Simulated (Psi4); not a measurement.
**C2H7N (dimethylamine) at wB97M-V/cc-pVDZ**

What is the vertical singlet–triplet gap of C2H7N (dimethylamine) at wB97M-V/cc-pVDZ? 

The calculation is run with Psi4 1.11.

**What was measured.**

NIST CCCBDB quotes, for the gas: dipole moment 1.03 D.

The runs below are set against these values where they give the same quantity.

## 1. The molecule

The species is C2H7N (10 atoms), meant as a singlet with charge 0. As SMILES, `CNC`. The shape is that of a PBE0-D4/def2-TZVP optimisation.

Bond lengths: C1–N2 1.445 Å, N2–C3 1.445 Å, C1–H4 1.092 Å, C1–H5 1.094 Å, C1–H6 1.104 Å, N2–H7 1.011 Å, C3–H8 1.094 Å, C3–H9 1.092 Å, C3–H10 1.104 Å. Some angles: C1–N2–C3 112.8°, C1–N2–H7 109.8°, C3–N2–H7 109.8°, N2–C1–H4 110.0°, N2–C1–H5 109.4°, N2–C1–H6 114.0°, N2–C3–H8 109.4°, N2–C3–H9 110.0°, N2–C3–H10 114.0°, H4–C1–H5 107.5°.

## 2. The energy at wB97M-V/cc-pVDZ

Input file c2h7n.inp:

```
memory 1600 mb

molecule mol {
  0 1
  C     -0.856700     0.407300    -0.748800
  N     -0.459900    -0.174400     0.512500
  C      0.945800    -0.503900     0.558500
  H     -1.910600     0.690500    -0.714000
  H     -0.740700    -0.334800    -1.544500
  H     -0.268400     1.295100    -1.038900
  H     -0.689100     0.456900     1.268600
  H      1.158300    -1.294800    -0.167100
  H      1.207400    -0.885700     1.547500
  H      1.613700     0.343700     0.326200
  symmetry c1
  no_reorient
  no_com
}

set {
  basis cc-pVDZ
  puream true
  e_convergence 1e-09
  d_convergence 1e-08
  scf_type pk
  dft_radial_points 99
  dft_spherical_points 590
}

E, wfn = energy('wb97m-v', return_wfn=True)
```

On the command line:

```
$ psi4 -n 1 c2h7n.inp c2h7n.out
```

c2h7n.out:

```text
[...]
  Running in c1 symmetry.
[...]
  Nuclear repulsion =   84.520059176913307
[...]
  Multiplicity = 1
[...]
  Nalpha       = 13
  Nbeta        = 13
[...]
    Number of basis functions: 77
[...]
   @RKS iter   1:  -134.91960669436898   -3.64491e-01   6.98502e-03 ADIIS/DIIS
[...]
   @RKS iter  11:  -135.07868909332984   -6.25278e-12   5.86201e-09 DIIS
[...]
    Orbital Energies [Eh]
    ---------------------
    Doubly Occupied:
       1A    -14.493026     2A    -10.366246     3A    -10.366232
       4A     -1.020340     5A     -0.813967     6A     -0.736620
       7A     -0.590700     8A     -0.543279     9A     -0.532312
      10A     -0.478970    11A     -0.456680    12A     -0.453415
      13A     -0.311901
[...]
  @RKS Final Energy:  -135.07868909332984
   => Energetics <=
    Nuclear Repulsion Energy =             84.5200591769133069
    One-Electron Energy =                -348.1710780186737111
    Two-Electron Energy =                 142.5219408013591931
    DFT Exchange-Correlation Energy =     -14.0522659930178353
    Empirical Dispersion Energy =           0.0000000000000000
    VV10 Nonlocal Energy =                  0.1026549400891945
    Total Energy =                       -135.0786890933298423
[...]
 Multipole Moments:
 ------------------------------------------------------------------------------------
     Multipole            Electronic (a.u.)      Nuclear  (a.u.)        Total (a.u.)
 ------------------------------------------------------------------------------------
 L = 1.  Multiply by 2.5417464519 to convert [e a0] to [Debye]
 Dipole X            :          4.4915268           -4.3730152            0.1185115
 Dipole Y            :          3.2043234           -2.8903361            0.3139873
 Dipole Z            :         -3.9574133            4.0128334            0.0554201
 Magnitude           :                                                    0.3401535
[...]
```

It took 3 min on 1 thread of Intel Xeon Platinum 8488C (Sapphire Rapids), shared host; peak memory 1.1 GiB.

## 3. The triplet, same level

Input file c2h7n.py:

```python
import psi4

psi4.set_memory('1600 MB')
psi4.set_num_threads(1)
psi4.core.set_output_file('output.dat', False)

geom = psi4.geometry("""
0 3
C
N 1 1.444542
C 2 1.444534 1 112.76565
H 1 1.091842 2 109.98429 3 -176.77548
H 1 1.094215 4 107.54271 2 119.09533
H 1 1.103831 4 108.31268 5 115.70096
H 2 1.011316 3 109.8235 1 -122.83894
H 3 1.094155 2 109.43613 7 171.86239
H 3 1.091937 8 107.53998 2 119.44461
H 3 1.103848 9 108.30854 8 -115.70527
symmetry c1
no_reorient
no_com
""")

psi4.set_options({
    'basis': 'cc-pVDZ',
    'reference': 'uks',
    'puream': True,
    'e_convergence': 1e-09,
    'd_convergence': 1e-08,
    'scf_type': 'pk',
    'dft_radial_points': 99,
    'dft_spherical_points': 590,
    'maxiter': 100,
})

e_tot, wfn = psi4.energy('wb97m-v', return_wfn=True)
print('E =', round(e_tot, 9))
```

On the command line:

```
$ python c2h7n.py
```

output.dat:

```text
[...]
  Running in c1 symmetry.
[...]
  Nuclear repulsion =   84.520066528318097
[...]
  Multiplicity = 3
[...]
  Nalpha       = 14
  Nbeta        = 12
[...]
    Number of basis functions: 77
[...]
   @UKS iter   1:  -134.69385215112322   -1.38736e-01   5.96155e-03 ADIIS/DIIS
[...]
   @UKS iter  16:  -134.83684263119150   -6.48015e-12   7.68677e-09 DIIS
[...]
   @S^2 Observed:                2.003760986E+00
[...]
    Orbital Energies [Eh]
    ---------------------
    Alpha Occupied:
       1A    -14.631730     2A    -10.404770     3A    -10.404760
       4A     -1.119508     5A     -0.866865     6A     -0.794037
       7A     -0.664061     8A     -0.613499     9A     -0.605060
      10A     -0.520783    11A     -0.504392    12A     -0.494649
      13A     -0.440373    14A     -0.075192
    Alpha Virtual:
      15A      0.137410    16A      0.158822    17A      0.182254
      18A      0.187278    19A      0.215888    20A      0.220458
      21A      0.235765    22A      0.293935    23A      0.463183
      24A      0.498906    25A      0.504220    26A      0.515507
[...]
  @UKS Final Energy:  -134.83684263119150
   => Energetics <=
    Nuclear Repulsion Energy =             84.5200665283180967
    One-Electron Energy =                -346.5214702511254927
    Two-Electron Energy =                 141.0317179354290147
    DFT Exchange-Correlation Energy =     -13.9688377658189182
    Empirical Dispersion Energy =           0.0000000000000000
    VV10 Nonlocal Energy =                  0.1016809220057491
    Total Energy =                       -134.8368426311915300
[...]
 Multipole Moments:
 ------------------------------------------------------------------------------------
     Multipole            Electronic (a.u.)      Nuclear  (a.u.)        Total (a.u.)
 ------------------------------------------------------------------------------------
 L = 1.  Multiply by 2.5417464519 to convert [e a0] to [Debye]
 Dipole X            :         -1.2848588            0.5456408           -0.7392180
 Dipole Y            :          0.5016129           -1.2752744           -0.7736615
 Dipole Z            :          0.3331308           -0.8476564           -0.5145255
 Magnitude           :                                                    1.1873213
[...]
```

On the terminal:

```text
E = -134.836842631
```

Wall time 6.6 min (1 thread of Intel Xeon Platinum 8488C (Sapphire Rapids), shared host); peak memory 1.1 GiB.

## 4. Summary of results

Level: wB97M-V/cc-pVDZ.

| quantity | value |
| --- | --- |
| singlet: total energy | -135.07869 Eh |
| singlet: dipole moment | 0.86 D |
| singlet: HOMO energy | -8.49 eV |
| singlet: LUMO energy | 3.69 eV |
| singlet: HOMO–LUMO gap | 12.18 eV |
| triplet: total energy | -134.83684 Eh |
| triplet: dipole moment | 3.02 D |
| triplet: HOMO energy (highest over α and β) | -2.05 eV |
| triplet: ⟨S²⟩ | 2.004 |
| vertical energy of the triplet above the singlet | 6.581 eV |

**Reading.** At this shape the triplet lies 6.58 eV (152 kcal/mol) above the singlet. At wB97M-V/cc-pVDZ: The measured dipole moment is 1.03 D (NIST CCCBDB); the computed value is 0.17 D (16 %) too low.
